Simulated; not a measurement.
System: zinc-blende HgTe. Method: PBEsol+SOC (plane waves, PAW).

Numerical settings: plane-wave cutoff 520 eV, 10×10×10 k mesh, Fermi–Dirac smearing 0.01 eV, PAW data made under PBE.

Computed at the level's own relaxed cell.

Question: Estimate the equilibrium volume per atom, bulk modulus B0, lattice parameter a and pressure derivative B′ of the bulk modulus that the calculation returns.

Answer: 
* **equilibrium volume per atom**: 34.14 Å³/atom
* **bulk modulus B0**: 42.9 GPa
* **lattice parameter a**: 6.488 Å
* **pressure derivative B′ of the bulk modulus**: 5.2

The run finds no gap.

Measured, for comparison: equilibrium volume per atom 33.70 Å³/atom, lattice constant a 6.46 Å (room temperature, not corrected to a static lattice; as tabulated in Cava et al. (2013), arXiv:1302.1059); bulk modulus 42.3 GPa (temperature not stated, not corrected to a static lattice; as tabulated in Toher et al. (2017), arXiv:1611.05714). Computed (rounded) less measured: equilibrium volume per atom +1.3 %, bulk modulus +1 %, lattice constant a +0.4 %. A static lattice is as a rule a little smaller and stiffer than an uncorrected measurement, so against a static reference the computed volume and lattice constant would be too large by somewhat more, while the small positive difference in the bulk modulus would shrink or change sign.

It cost about 6 core-minutes (a rough figure) of CPU time.

The program is a code for electronic structure.
